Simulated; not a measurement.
**MgSiH₂ (singlet): correlated methods under varied settings at distance Si1–H3 = 2.863 Å**

Aim: run MgSiH₂ (singlet) at one geometry under a spread of methods and options, and see what each costs and gives.

Computed with an electronic-structure code, Gaussian basis. Level: the settings change from run to run.

38 further runs of the same task are left out: 16 for a known fault of the program, 18 that didn't finish, 4 set aside as unsound or not needed. Runs told in other sessions of the task aren't counted.

## Step 1: What is computed

The geometry derives from a PBE0/def2-TZVP stationary point (not a proven minimum). One bond is set to the value named and the two fragments are kept rigid.

4 atoms, charge 0, spin multiplicity 1.

Atoms are counted from 1 here; the program's logs count them from 0.

Bond lengths: Si1–Mg2 2.671 Å, Mg2–H4 1.719 Å. Angles: Si1–Mg2–H4 177.9°.

## Step 2: NEVPT2(6,5)/6-31G*

The input, in.yaml:

```yaml
crystal:
  periodic: [false, false, false]
  atoms:
    - {symbol: Si, position_ang: [0.000000, -0.100413, 1.273757]}
    - {symbol: Mg, position_ang: [0.000000, 0.001364, -1.395195]}
    - {symbol: H, position_ang: [0.000000, 2.762573, 1.264614]}
    - {symbol: H, position_ang: [0.000000, 0.002446, -3.113810]}
basis:
  gaussian: {orbitals: "6-31G*"}
correlation: {method: sc_nevpt2, electrons: valence, active_space: {window: {electrons: 6, orbitals: 5}, states: [{multiplicity: 1, weights: [0.5, 0.5, 1, 1]}]}}
```

On the command line:

```console
$ dft run in.yaml --threads 1 --pin off --events-out ev --progress --plain --max-ram 2393MiB
```

Log:

```text
Functional definition: HF
  name "HF"
  cite "Fock, Z. Phys. 61, 126 (1930) doi:10.1007/BF01340294"
  parent pbe
  exchange = exact_x
  correlation = 0
680 factors; integrals over basis functions are off by at most 1.7e-7 eV
mean field evaluation 1: about -13317.0845 eV, gradient 1.4e1 eV
mean field evaluation 2: about -13317.1145 eV, gradient 1.4e1 eV
mean field evaluation 4: about -13318.8742 eV, gradient 1.7e0 eV
mean field evaluation 8: about -13318.9153 eV, gradient 6.6e-4 eV
mean field evaluation 16: about -13316.2440 eV, gradient 5.7e-2 eV
mean field -13318.91526974 eV, -489.4611082777 hartree, gradient 6.1e-6 eV, S^2 0.000000; 2 other end points of the search recorded, 0 dependent functions left out; unrestricted orbitals would lower it
reference -13318.91526974 eV, -489.4611082777 hartree; 14, 14 occupied and 28, 28 virtual orbitals, 680 factors
state -13320.60425661 eV, -489.5231774005 hartree
state -13319.96368043 eV, -489.4996366602 hartree
state -13319.45943784 eV, -489.4811060868 hartree
state -13318.76452678 eV, -489.4555685761 hartree
state -13320.60425661 eV, -489.5231774005 hartree; corrected -13322.79748552 eV, -489.6037770765 hartree
state -13319.96368043 eV, -489.4996366602 hartree; corrected -13322.15372086 eV, -489.5801191615 hartree
state -13319.45943784 eV, -489.4811060868 hartree; corrected -13321.76699655 eV, -489.5659073053 hartree
state -13318.76452678 eV, -489.4555685761 hartree; corrected -13321.03182128 eV, -489.5388901123 hartree
Total energy: -13321.75814034 eV, -489.5655818455 hartree
```

Wall time 1.1 s (1 thread of Arm Neoverse V1, shared host).

From the report: 52 determinants; active occupations (of the averaged states) 1.99, 1.33, 1.28, 1.03, 0.38.

## Step 3: CASSCF(2,2)/cc-pVDZ

The input, in.yaml:

```yaml
crystal:
  periodic: [false, false, false]
  atoms:
    - {symbol: Si, position_ang: [0.000000, -0.100413, 1.273757]}
    - {symbol: Mg, position_ang: [0.000000, 0.001364, -1.395195]}
    - {symbol: H, position_ang: [0.000000, 2.762573, 1.264614]}
    - {symbol: H, position_ang: [0.000000, 0.002446, -3.113810]}
basis:
  gaussian: {orbitals: cc-pVDZ, point_charges: [{charge: -1.00, position_ang: [4.250, -0.797, -0.448]}]}
correlation: {active_space: {window: {electrons: 2, orbitals: 2}, states: [{multiplicity: 1, weights: [1, 0.5, 0.5]}, {multiplicity: 3, weights: [1]}]}}
```

Launched as before.

Log:

```text
Functional definition: HF
  name "HF"
  cite "Fock, Z. Phys. 61, 126 (1930) doi:10.1007/BF01340294"
  parent pbe
  exchange = exact_x
  correlation = 0
845 factors; integrals over basis functions are off by at most 2.4e-7 eV
mean field evaluation 1: about -13318.4372 eV, gradient 1.5e1 eV
mean field evaluation 2: about -13318.4661 eV, gradient 1.5e1 eV
mean field evaluation 4: about -13320.4801 eV, gradient 1.7e0 eV
mean field evaluation 8: about -13320.5207 eV, gradient 8.8e-4 eV
mean field -13320.52071637 eV, -489.5201073534 hartree, gradient 3.8e-6 eV, S^2 0.000000; 0 other end points of the search recorded, 0 dependent functions left out
reference -13320.52071637 eV, -489.5201073534 hartree; 14, 14 occupied and 32, 32 virtual orbitals, 845 factors
state -13320.59645073 eV, -489.5228905398 hartree
state -13319.43385204 eV, -489.4801658259 hartree
state -13317.34572346 eV, -489.4034285161 hartree
state -13320.52957331 eV, -489.5204328399 hartree
Total energy: -13319.83860393 eV, -489.4950401836 hartree
```

It took 1 s on 1 thread of Arm Neoverse V1, shared host.

From the report: 4 determinants; active occupations (of the averaged states) 1.16, 0.84.

## Step 4: CISD/6-31G

The input, in.yaml:

```yaml
crystal:
  periodic: [false, false, false]
  atoms:
    - {symbol: Si, position_ang: [0.000000, -0.100413, 1.273757]}
    - {symbol: Mg, position_ang: [0.000000, 0.001364, -1.395195]}
    - {symbol: H, position_ang: [0.000000, 2.762573, 1.264614]}
    - {symbol: H, position_ang: [0.000000, 0.002446, -3.113810]}
basis:
  gaussian: {orbitals: 6-31G, fitting: {mean_field: def2-universal-jkfit}}
correlation: {active_space: {ras: {orbitals: [4, 0, 16], electrons: 8, max_holes: 2, max_particles: 2}, fixed_orbitals: true}}
output: {forces: true}
```

The command is unchanged.

Log, shortened:

```text
Functional definition: HF
  name "HF"
  cite "Fock, Z. Phys. 61, 126 (1930) doi:10.1007/BF01340294"
  parent pbe
[...]
276 factors; integrals over basis functions are off by at most 1.7e-1 eV
[...]
mean field -13318.52005678 eV, -489.4465844695 hartree, gradient 7.8e-7 eV, S^2 0.000000; 2 other end points of the search recorded, 0 dependent functions left out
reference -13318.52005678 eV, -489.4465844695 hartree; 14, 14 occupied and 16, 16 virtual orbitals, 276 factors
state -13321.42496290 eV, -489.5533378003 hartree
[...]
Total energy: -13321.42496290 eV, -489.5533378003 hartree
Atom 0 at     0.000000    -0.100413     1.273757 Å, force    -0.000000     1.379635     0.492730 eV/Å
Atom 1 at     0.000000     0.001364    -1.395195 Å, force     0.000000     0.139980    -0.104957 eV/Å
Atom 2 at     0.000000     2.762573     1.264614 Å, force    -0.000000    -1.517132    -0.108063 eV/Å
Atom 3 at     0.000000     0.002446    -3.113810 Å, force    -0.000000    -0.002482    -0.279709 eV/Å
Dipole moment:     0.000000    -0.341111    -0.060187 e Å
```

Wall time 0.51 s (1 thread of Arm Neoverse V1, shared host).

From the report: 3,521 determinants.

## Step 5: CASSCF(8,5)/6-31G

The input, in.yaml:

```yaml
crystal:
  periodic: [false, false, false]
  atoms:
    - {symbol: Si, position_ang: [0.000000, -0.100413, 1.273757]}
    - {symbol: Mg, position_ang: [0.000000, 0.001364, -1.395195]}
    - {symbol: H, position_ang: [0.000000, 2.762573, 1.264614]}
    - {symbol: H, position_ang: [0.000000, 0.002446, -3.113810]}
basis:
  gaussian: {orbitals: 6-31G, point_charges: [{charge: -1.00, position_ang: [4.212, 0.945, 0.353]}]}
correlation: {active_space: {window: {electrons: 8, orbitals: 5}}}
```

The command is unchanged.

Log:

```text
Functional definition: HF
  name "HF"
  cite "Fock, Z. Phys. 61, 126 (1930) doi:10.1007/BF01340294"
  parent pbe
  exchange = exact_x
  correlation = 0
336 factors; integrals over basis functions are off by at most 2.4e-4 eV
mean field evaluation 1: about -13317.1308 eV, gradient 1.4e1 eV
mean field evaluation 2: about -13317.1617 eV, gradient 1.4e1 eV
mean field evaluation 4: about -13318.9307 eV, gradient 1.5e0 eV
mean field evaluation 8: about -13318.9661 eV, gradient 1.4e-3 eV
mean field evaluation 16: about -13318.9665 eV, gradient 1.5e-1 eV
mean field -13318.96606574 eV, -489.4629749966 hartree, gradient 2.5e-6 eV, S^2 0.000000; 1 other end points of the search recorded, 0 dependent functions left out
reference -13318.96606574 eV, -489.4629749966 hartree; 14, 14 occupied and 16, 16 virtual orbitals, 336 factors
state -13320.49520847 eV, -489.5191699555 hartree
Total energy: -13320.49520847 eV, -489.5191699555 hartree
```

Run time: 1.1 s. Hardware: 1 thread of Arm Neoverse V1, shared host.

From the report: 25 determinants; active occupations 2.00, 2.00, 2.00, 1.67, 0.34.

## Step 6: HF/6-31G

Changes to in.yaml since step 5:

```diff
@@ -8,3 +8,7 @@
 basis:
-  gaussian: {orbitals: 6-31G, point_charges: [{charge: -1.00, position_ang: [4.212, 0.945, 0.353]}]}
-correlation: {active_space: {window: {electrons: 8, orbitals: 5}}}
+  gaussian: {orbitals: 6-31G}
+magnetization: {spin_polarized: true, initial_magnetization: 0}
+hamiltonian: {xc: hf}
+accuracy: high
+scf: {lower_state_search: full}
+output: {orbitals: {seedname: orbitals}}
```

Launched as before.

Log, shortened:

```text
Functional definition: HF
  name "HF"
  cite "Fock, Z. Phys. 61, 126 (1930) doi:10.1007/BF01340294"
  parent pbe
[...]
644 factors; integrals over basis functions are off by at most 3.3e-9 eV
[...]
mean field -13319.77384469 eV, -489.4926603253 hartree, gradient 2.4e-8 eV, S^2 1.443639; 14 other end points of the search recorded, 0 dependent functions left out
reference -13319.77384469 eV, -489.4926603253 hartree; 14, 14 occupied and 16, 16 virtual orbitals, 644 factors
Total energy: -13319.77384469 eV, -489.4926603253 hartree
```

Wall time 1.8 s (1 thread of Arm Neoverse V1, shared host).

From the report: ⟨S²⟩ of the determinant 1.444 (pure singlet: 0.00). The determinant of HF (⟨S²⟩ 1.44) is far from a pure spin state, so its energy mixes those of several spin states; that is harmless only where they are near-degenerate.

## Step 7: BCCD(T) on RHF/6-31++G**

Changes to in.yaml since step 6:

```diff
@@ -8,7 +8,5 @@
 basis:
-  gaussian: {orbitals: 6-31G}
-magnetization: {spin_polarized: true, initial_magnetization: 0}
-hamiltonian: {xc: hf}
-accuracy: high
+  gaussian: {orbitals: "6-31++G**"}
+magnetization: {spin_polarized: false}
+correlation: {method: bccd_t, electrons: outside_noble_gas}
 scf: {lower_state_search: full}
-output: {orbitals: {seedname: orbitals}}
```

Same command.

Log, shortened:

```text
Functional definition: HF
  name "HF"
  cite "Fock, Z. Phys. 61, 126 (1930) doi:10.1007/BF01340294"
  parent pbe
[...]
475 factors; integrals over basis functions are off by at most 6.7e-4 eV
[...]
mean field -13319.09512236 eV, -489.4677177398 hartree, gradient 3.6e-6 eV, S^2 0.000000; 1 other end points of the search recorded, 0 dependent functions left out; unrestricted orbitals would lower it
determinant -13319.09512236 eV, -489.4677177398 hartree, with singles and doubles -13323.58363947 eV, -489.6326677012 hartree
determinant -13316.42551516 eV, -489.3696114848 hartree, with singles and doubles -13320.89740864 eV, -489.5339505391 hartree
[...]
unrestricted determinant -13320.34305625 eV, -489.5135784643 hartree, S^2 1.5624
10 core orbitals not correlated: weight in the atoms' cores, before any rotation towards them, 1.000 or more for the frozen orbitals, at most 0.000 for the correlated occupied ones
reference -13319.09512236 eV, -489.4677177398 hartree; 4, 4 occupied and 44, 44 virtual orbitals, 475 factors
second order -3.12864092 eV of doubles, -0.00000000 eV of singles
cycle   1  -4.43225779 eV  change   -1.2e-1 eV  update   7.6e-2
[...]
cycle  13  -4.43726781 eV  change    1.3e-6 eV  update   4.3e-6
perturbative correction -0.22492370 eV, -0.0082657935 hartree
Total energy: -13323.75731387 eV, -489.6390501176 hartree
```

It took 4.2 s on 1 thread of Arm Neoverse V1, shared host.

From the report: correlation -4.6622 eV; largest double amplitude 0.23.

## Step 8: All runs side by side

Where basis and cores are those of an earlier FCI/6-31G run (-13321.9023 eV), and the records show the same count of frozen orbitals and kind of state, the miss against it is given; a blank cell means that this couldn't be shown.

```
                                                              level         correlated  functions  energy (eV)  from FCI (meV)    time
                        NEVPT2(6,5)/6-31G* (mean of several states)            valence         42  -13321.7581                   1.1 s
CASSCF(2,2)/cc-pVDZ (mean of several states, beside a point charge)                            46  -13319.8386                     1 s
                                                         CISD/6-31G  outside noble gas         30  -13321.4250           477.3  0.51 s
                          CASSCF(8,5)/6-31G (beside a point charge)                            30  -13320.4952                   1.1 s
                                                           HF/6-31G                            30  -13319.7738          2128.4   1.8 s
                                           BCCD(T) on RHF/6-31++G**  outside noble gas         58  -13323.7573                   4.2 s
```

## Step 9: Summary of results

| quantity | value |
| --- | --- |
| runs | 6 |
| quickest | CISD/6-31G, 0.51 s |
| slowest | BCCD(T) on RHF/6-31++G**, 4.2 s |

What this shows: Total energies in different bases, with other cores or another treatment of relativity can't be set against each other. BCCD(T) on RHF/6-31++G** took 8 times as long as CISD/6-31G; the jobs differ in more than the method. Hartree-Fock, CASSCF and CASCI lack dynamic correlation by design.
